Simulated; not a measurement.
**CHAlO (triplet): wave-function methods side by side, def2-QZVPP**

Aim: climb from Hartree-Fock through coupled cluster for CHAlO (triplet) at one geometry and basis, and see what each rung misses.

Program: an electronic-structure code, Gaussian basis. Level of theory: def2-QZVPP, core rule «outside noble gas», up to 7 orbitals frozen. These are calculated values, not measurements.

To be run: UHF; ROHF; CCSD(T) on UHF.

2 further runs of the same task are left out: 2 set aside as unsound or not needed. Runs told in other sessions of the task aren't counted.

**1. The system**

The geometry is a PBE0/def2-TZVP stationary point (not a proven minimum) of the parent state, kept for this charge and spin.

4 atoms, charge 0, spin multiplicity 3.

Atoms are counted from 1 here; the program's logs count them from 0.

Bond lengths: Al1–C2 1.941 Å, C2–O3 1.271 Å, O3–H4 0.981 Å. Angles: Al1–C2–O3 163.8°, C2–O3–H4 112.9°.

As a file:

```xyz
4

Al   -0.0099   -0.1606    2.1989
C     0.1472   -0.1009    0.2654
O    -0.0264   -0.2878   -0.9802
H    -0.1110    0.5493   -1.4840
```

In the tables R marks a restricted open-shell determinant and U an unrestricted one; energies count from the table's Hartree-Fock row.

**2. UHF**

in.yaml reads:

```yaml
crystal:
  periodic: [false, false, false]
  atoms:
    - {symbol: Al, position_ang: [-0.009921, -0.160643, 2.198879]}
    - {symbol: C, position_ang: [0.147232, -0.100915, 0.265352]}
    - {symbol: O, position_ang: [-0.026358, -0.287752, -0.980243]}
    - {symbol: H, position_ang: [-0.110953, 0.549310, -1.483988]}
basis:
  gaussian: {orbitals: "def2-QZVPP.json"}
magnetization: {spin_polarized: true, initial_magnetization: 2}
hamiltonian: {xc: hf}
output: {orbitals: {seedname: orbitals}}
```

The run is started by

```sh
$ dft run in.yaml --threads 1 --pin off --events-out ev --progress --plain --max-ram 2393MiB
```

Output:

```text
Functional definition: HF
  name "HF"
  cite "Fock, Z. Phys. 61, 126 (1930) doi:10.1007/BF01340294"
  parent pbe
  exchange = exact_x
  correlation = 0
954 factors; their error is unknown
mean field evaluation 1: about -9662.9900 eV, gradient 1.9e1 eV
mean field evaluation 2: about -9664.6274 eV, gradient 1.0e1 eV
mean field evaluation 4: about -9665.1835 eV, gradient 1.3e0 eV
mean field evaluation 8: about -9665.2269 eV, gradient 2.0e-1 eV
mean field evaluation 16: about -9665.2864 eV, gradient 4.6e-1 eV
mean field evaluation 32: about -9665.2273 eV, gradient 4.5e-1 eV
mean field evaluation 64: about -9665.0165 eV, gradient 1.5e0 eV
mean field evaluation 96: about -9664.6270 eV, gradient 3.3e0 eV
mean field evaluation 128: about -9665.2078 eV, gradient 7.6e-1 eV
mean field -9665.28705595 eV, -355.1927479392 hartree, gradient 9.1e-6 eV, S^2 2.117679; 2 other end points of the search recorded, 0 dependent functions left out
reference -9665.28705595 eV, -355.1927479392 hartree; 15, 13 occupied and 199, 201 virtual orbitals, 954 factors
Total energy: -9665.28705595 eV, -355.1927479392 hartree
```

It took 29 s on 1 thread of Arm Neoverse V1, shared host; peak memory 0.5 GiB.

From the report: ⟨S²⟩ of the determinant 2.118 (pure triplet: 2.00).

**3. ROHF**

in.yaml: that of step 2 with these lines changed.

```diff
@@ -9,3 +9,3 @@
   gaussian: {orbitals: "def2-QZVPP.json"}
-magnetization: {spin_polarized: true, initial_magnetization: 2}
+magnetization: {spin_polarized: false, initial_magnetization: 2}
 hamiltonian: {xc: hf}
```

Same command.

Output:

```text
Functional definition: HF
  name "HF"
  cite "Fock, Z. Phys. 61, 126 (1930) doi:10.1007/BF01340294"
  parent pbe
  exchange = exact_x
  correlation = 0
954 factors; their error is unknown
mean field evaluation 1: about -9663.0680 eV, gradient 2.5e1 eV
mean field evaluation 2: about -9664.4013 eV, gradient 1.4e1 eV
mean field evaluation 4: about -9664.9873 eV, gradient 9.9e-1 eV
mean field evaluation 8: about -9665.0009 eV, gradient 1.1e-1 eV
mean field evaluation 16: about -9589.1223 eV, gradient 1.3e2 eV
mean field evaluation 32: about -9662.2651 eV, gradient 1.6e0 eV
mean field evaluation 64: about -9665.0518 eV, gradient 4.6e-2 eV
mean field -9665.05177980 eV, -355.1841017001 hartree, gradient 3.6e-5 eV, S^2 2.000000; 1 other end points of the search recorded, 0 dependent functions left out
reference -9665.05177980 eV, -355.1841017001 hartree; 15, 13 occupied and 199, 201 virtual orbitals, 954 factors
Total energy: -9665.05177980 eV, -355.1841017001 hartree
```

It took 8.5 s on 1 thread of Arm Neoverse V1, shared host; peak memory 0.38 GiB.

**4. CCSD(T) on UHF**

in.yaml: that of step 3 with these lines changed.

```diff
@@ -9,4 +9,3 @@
   gaussian: {orbitals: "def2-QZVPP.json"}
-magnetization: {spin_polarized: false, initial_magnetization: 2}
-hamiltonian: {xc: hf}
-output: {orbitals: {seedname: orbitals}}
+magnetization: {spin_polarized: true, initial_magnetization: 2}
+correlation: {method: ccsd_t, electrons: outside_noble_gas}
```

The run is started by

```sh
$ dft run in.yaml --threads 4 --pin off --events-out ev --progress --plain --max-ram 9574MiB
```

Output, cut to the lines that bear on the results:

```text
Functional definition: HF
  name "HF"
  cite "Fock, Z. Phys. 61, 126 (1930) doi:10.1007/BF01340294"
  parent pbe
[...]
1310 factors; integrals over basis functions are off by at most 7.1e-4 eV
[...]
mean field -9665.28730826 eV, -355.1927572116 hartree, gradient 1.4e-6 eV, S^2 2.117679; 11 other end points of the search recorded, 0 dependent functions left out
determinant -9665.28730826 eV, -355.1927572116 hartree, with singles and doubles -9677.78243779 eV, -355.6519447523 hartree
determinant -9662.87723527 eV, -355.1041886626 hartree, with singles and doubles -9675.72769104 eV, -355.5764342018 hartree
determinant -9662.85372474 eV, -355.1033246666 hartree, with singles and doubles -9676.05833113 eV, -355.5885850012 hartree
determinant -9662.70763979 eV, -355.0979561439 hartree, with singles and doubles -9675.27743124 eV, -355.5598874595 hartree
determinant -9662.46998026 eV, -355.0892223170 hartree, with singles and doubles -9675.49534433 eV, -355.5678956177 hartree
7 core orbitals not correlated: weight in the atoms' cores, before any rotation towards them, 1.000 or more for the frozen orbitals, at most 0.000 for the correlated occupied ones
reference -9665.28730826 eV, -355.1927572116 hartree; 8, 6 occupied and 199, 201 virtual orbitals, 1310 factors
second order -11.65821577 eV of doubles, -0.00000000 eV of singles
cycle   1  -12.24550304 eV  change    -1.1e0 eV  update   3.0e-2
[...]
cycle  13  -12.29191400 eV  change   -6.3e-6 eV  update   7.4e-6
perturbative correction -0.53845650 eV, -0.0197879115 hartree
Total energy: -9678.11767877 eV, -355.6642646311 hartree
```

Run time: 1.8 min. Hardware: 4 threads of Arm Neoverse V1, shared host; peak memory 7.5 GiB.

From the report: ⟨S²⟩ of the determinant 2.118 (pure triplet: 2.00); correlation -12.8304 eV; T1 0.035; largest double amplitude 0.05.

**5. Misses and costs**

No level here is safe as a reference; UCCSD(T) serves as a yardstick only. Rows without a time are mean-field rows or come out of runs for another level: lower rungs of the coupled-cluster runs, or the Hartree-Fock search.

```
  method  energy from the lowest ROHF (meV)  from UCCSD(T) (meV)     time
     ROHF                               0.0             +13065.9         
     UHF                            -235.5             +12830.4         
    UMP2                          -11893.7              +1172.2         
   UCCSD                          -12527.4               +538.5         
UCCSD(T)                          -13065.9                    0  1.8 min
```

**6. Summary of results**

| quantity | value |
| --- | --- |
| UCCSD(T) from the ROHF energy | -13.0659 eV |
| UMP2 from UCCSD(T) | +1172.2 meV |

What this shows: Warnings: spin contamination.
